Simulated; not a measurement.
# CH5 (doublet): correlated methods under varied settings at distance C1–H5 along a hydrogen transfer = 1.231 Å

Aim: run CH5 (doublet) at one geometry under a spread of methods and options, and see what each costs and gives.

The runs use an electronic-structure code, Gaussian basis; the settings change from run to run.

5 further runs of the same task are left out: 3 that didn't finish, 2 set aside as unsound or not needed.

### 1 The geometry

The geometry derives from fragments relaxed apart (PBE0/def2-TZVP) and kept rigid, so it is no stationary point. A hydrogen atom is moved between rigid fragments.

6 atoms, charge 0, spin multiplicity 2.

Atoms are counted from 1 here; the program's logs count them from 0.

Bond lengths: C1–H2 1.090 Å, C1–H3 1.090 Å, C1–H4 1.090 Å, C1–H5 1.231 Å. Angles: H2–C1–H3 109.5°, H2–C1–H4 109.5°, H2–C1–H5 109.5°, H3–C1–H4 109.5°, H3–C1–H5 109.5°, H4–C1–H5 109.5°.

### 2 BCCD on UHF/cc-pVDZ

The input, in.yaml:

```yaml
crystal:
  periodic: [false, false, false]
  atoms:
    - {symbol: C, position_ang: [-0.146037, 0.000000, 0.000000]}
    - {symbol: H, position_ang: [-0.509243, 1.027301, 0.000000]}
    - {symbol: H, position_ang: [-0.509243, -0.513650, 0.889668]}
    - {symbol: H, position_ang: [-0.509243, -0.513650, -0.889669]}
    - {symbol: H, position_ang: [1.084963, 0.000000, 0.000000]}
    - {symbol: H, position_ang: [2.182963, 0.000000, 0.000000]}
basis:
  gaussian: {orbitals: cc-pVDZ}
magnetization: {spin_polarized: true, initial_magnetization: 1}
correlation: {method: bccd, electrons: outside_noble_gas}
accuracy: high
```

Run with:

```bash
$ dft run in.yaml --threads 1 --pin off --events-out ev --progress --plain --max-ram 2393MiB
```

The program printed, cut to the lines that bear on the results:

```text
Functional definition: HF
  name "HF"
  cite "Fock, Z. Phys. 61, 126 (1930) doi:10.1007/BF01340294"
  parent pbe
[...]
869 factors; integrals over basis functions are off by at most 3.4e-9 eV
[...]
mean field -1106.60621441 eV, -40.6670282948 hartree, gradient 2.8e-8 eV, S^2 0.772152; 1 other end points of the search recorded, 0 dependent functions left out
1 core orbitals not correlated: weight in the atoms' cores, before any rotation towards them, 1.000 or more for the frozen orbitals, at most 0.000 for the correlated occupied ones
reference -1106.60621441 eV, -40.6670282948 hartree; 5, 4 occupied and 33, 34 virtual orbitals, 869 factors
second order -4.57691667 eV of doubles, -0.00000000 eV of singles
cycle   1  -5.10476849 eV  change   -5.3e-1 eV  update   4.9e-2
[...]
cycle  22  -5.30735928 eV  change   3.5e-10 eV  update  3.5e-10
Total energy: -1111.91357368 eV, -40.8620701507 hartree
```

Run time: 1.6 s. Hardware: 1 thread of AMD EPYC 7R13, shared host.

From the report: ⟨S²⟩ of the determinant 0.772 (pure doublet: 0.75); correlation -5.3074 eV; largest double amplitude 0.05.

### 3 BCCD/cc-pVDZ

in.yaml, as its differences from that of step 2:

```diff
@@ -12,3 +12,3 @@
 magnetization: {spin_polarized: true, initial_magnetization: 1}
-correlation: {method: bccd, electrons: outside_noble_gas}
-accuracy: high
+hamiltonian: {xc: {name: r2SCAN}}
+correlation: {method: bccd, electrons: valence}
```

Launched as before.

The program printed, cut to the lines that bear on the results:

```text
Functional definition: r2SCAN
  name "r2SCAN"
  cite "Furness, Kaplan, Ning, Perdew & Sun, J. Phys. Chem. Lett. 11, 8208 (2020) doi:10.1021/acs.jpclett.0c02405"
  cite "Furness, Kaplan, Ning, Perdew & Sun, J. Phys. Chem. Lett. 11, 9248 (2020) doi:10.1021/acs.jpclett.0c03077"
  parent r2scan
[...]
346 factors; integrals over basis functions are off by at most 1.0e-3 eV
[...]
mean field -1114.92742291 eV, -40.9728270670 hartree, gradient 4.0e-6 eV, S^2 0.757058; 0 other end points of the search recorded, 0 dependent functions left out
1 core orbitals not correlated: weight in the atoms' cores, before any rotation towards them, 1.000 or more for the frozen orbitals, at most 0.000 for the correlated occupied ones
reference -1106.40500571 eV, -40.6596340116 hartree; 5, 4 occupied and 33, 34 virtual orbitals, 346 factors
second order -4.74186322 eV of doubles, -0.13817302 eV of singles
cycle   1  -5.31216781 eV  change   -4.3e-1 eV  update   4.7e-2
[...]
cycle   9  -5.49502764 eV  change   -2.7e-6 eV  update   8.8e-6
Total energy: -1111.90003335 eV, -40.8615725526 hartree
```

Wall time 1.4 s (1 thread of AMD EPYC 7R13, shared host).

From the report: ⟨S²⟩ of the determinant 0.757 (pure doublet: 0.75); correlation -5.4950 eV; largest double amplitude 0.05.

### 4 CCSD(T) on UHF/cc-pVDZ

in.yaml, as its differences from that of step 3:

```diff
@@ -10,5 +10,4 @@
 basis:
-  gaussian: {orbitals: cc-pVDZ}
+  gaussian: {orbitals: cc-pVDZ, point_charges: [{charge: 0.50, position_ang: [5.888, -0.707, -0.582]}]}
 magnetization: {spin_polarized: true, initial_magnetization: 1}
-hamiltonian: {xc: {name: r2SCAN}}
-correlation: {method: bccd, electrons: valence}
+correlation: {method: ccsd_t, electrons: outside_noble_gas}
```

Same command.

The program printed, cut to the lines that bear on the results:

```text
Functional definition: HF
  name "HF"
  cite "Fock, Z. Phys. 61, 126 (1930) doi:10.1007/BF01340294"
  parent pbe
[...]
346 factors; integrals over basis functions are off by at most 1.0e-3 eV
[...]
mean field -1106.65929093 eV, -40.6689788210 hartree, gradient 1.9e-6 eV, S^2 0.772926; 1 other end points of the search recorded, 0 dependent functions left out
1 core orbitals not correlated: weight in the atoms' cores, before any rotation towards them, 1.000 or more for the frozen orbitals, at most 0.000 for the correlated occupied ones
reference -1106.65929093 eV, -40.6689788210 hartree; 5, 4 occupied and 33, 34 virtual orbitals, 346 factors
second order -4.57330720 eV of doubles, -0.00000000 eV of singles
cycle   1  -5.09597812 eV  change   -5.2e-1 eV  update   4.9e-2
[...]
cycle   9  -5.31359713 eV  change   -1.4e-6 eV  update   1.0e-5
perturbative correction -0.11742625 eV, -0.0043153352 hartree
Total energy: -1112.09031431 eV, -40.8685652491 hartree
```

Run time: 0.48 s. Hardware: 1 thread of AMD EPYC 7R13, shared host.

From the report: ⟨S²⟩ of the determinant 0.773 (pure doublet: 0.75); correlation -5.4310 eV; T1 0.011; largest double amplitude 0.05.

### 5 BCCD(T) on ROHF/cc-pVDZ

in.yaml, as its differences from that of step 4:

```diff
@@ -10,4 +10,5 @@
 basis:
-  gaussian: {orbitals: cc-pVDZ, point_charges: [{charge: 0.50, position_ang: [5.888, -0.707, -0.582]}]}
-magnetization: {spin_polarized: true, initial_magnetization: 1}
-correlation: {method: ccsd_t, electrons: outside_noble_gas}
+  gaussian: {orbitals: cc-pVDZ, point_charges: [{charge: 0.50, position_ang: [5.583, 0.028, -0.326]}]}
+magnetization: {spin_polarized: false, initial_magnetization: 1}
+correlation: {method: bccd_t, electrons: outside_noble_gas, diis_vectors: 2}
+output: {forces: true}
```

Launched as before.

The program printed, cut to the lines that bear on the results:

```text
Functional definition: HF
  name "HF"
  cite "Fock, Z. Phys. 61, 126 (1930) doi:10.1007/BF01340294"
  parent pbe
[...]
346 factors; integrals over basis functions are off by at most 1.0e-3 eV
[...]
mean field -1106.51082169 eV, -40.6635226770 hartree, gradient 1.5e-6 eV, S^2 0.750000; 0 other end points of the search recorded, 0 dependent functions left out
1 core orbitals not correlated: weight in the atoms' cores, before any rotation towards them, 1.000 or more for the frozen orbitals, at most 0.000 for the correlated occupied ones
reference -1106.51082169 eV, -40.6635226770 hartree; 5, 4 occupied and 33, 34 virtual orbitals, 346 factors
second order -4.67441692 eV of doubles, -0.07408018 eV of singles
cycle   1  -5.27649621 eV  change   -5.3e-1 eV  update   5.0e-2
[...]
cycle  14  -5.47253376 eV  change   -2.7e-6 eV  update   1.7e-6
perturbative correction -0.12266066 eV, -0.0045076963 hartree
[...]
Total energy: -1112.10601611 eV, -40.8691422794 hartree
Atom 0 at    -0.146037     0.000000     0.000000 Å, force     0.782705     0.000115    -0.000471 eV/Å
Atom 1 at    -0.509243     1.027301     0.000000 Å, force     0.091491     0.559499     0.000370 eV/Å
Atom 2 at    -0.509243    -0.513650     0.889668 Å, force     0.093127    -0.279242     0.483896 eV/Å
Atom 3 at    -0.509243    -0.513650    -0.889669 Å, force     0.090223    -0.280275    -0.484945 eV/Å
Atom 4 at     1.084963     0.000000     0.000000 Å, force    -1.607705    -0.000311     0.003632 eV/Å
Atom 5 at     2.182963     0.000000     0.000000 Å, force     0.594117     0.000667    -0.007769 eV/Å
Dipole moment:    -0.233095    -0.000151     0.001793 e Å
```

Run time: 2.1 s. Hardware: 1 thread of AMD EPYC 7R13, shared host.

From the report: correlation -5.5952 eV; largest double amplitude 0.05.

### 6 The runs in one table

Where basis and cores are those of an earlier UCCSDT(Q)/cc-pVDZ run (-1112.0547 eV), and the state is the same kind, the miss against it is given.

```
                                          level         correlated  functions  energy (eV)  from UCCSDT(Q) (meV)    time
                            BCCD on UHF/cc-pVDZ  outside noble gas         39   -1111.9136                 141.2   1.6 s
              BCCD/cc-pVDZ (on r2SCAN orbitals)            valence         39   -1111.9000                 154.7   1.4 s
 CCSD(T) on UHF/cc-pVDZ (beside a point charge)  outside noble gas         39   -1112.0903                        0.48 s
BCCD(T) on ROHF/cc-pVDZ (beside a point charge)  outside noble gas         39   -1112.1060                         2.1 s
```

### 7 Summary of results

```
quantity                                                   value
    runs                                                       4
quickest  CCSD(T) on UHF/cc-pVDZ (beside a point charge), 0.48 s
 slowest  BCCD(T) on ROHF/cc-pVDZ (beside a point charge), 2.1 s
```

Total energies in different bases, with other cores or another treatment of relativity can't be set against each other. BCCD(T) on ROHF/cc-pVDZ (beside a point charge) took 4 times as long as CCSD(T) on UHF/cc-pVDZ (beside a point charge); the jobs differ in more than the method. Among the correlated runs with a miss given, it spans +141 to +155 meV. Cores frozen from Kohn-Sham orbitals shift the total energy.
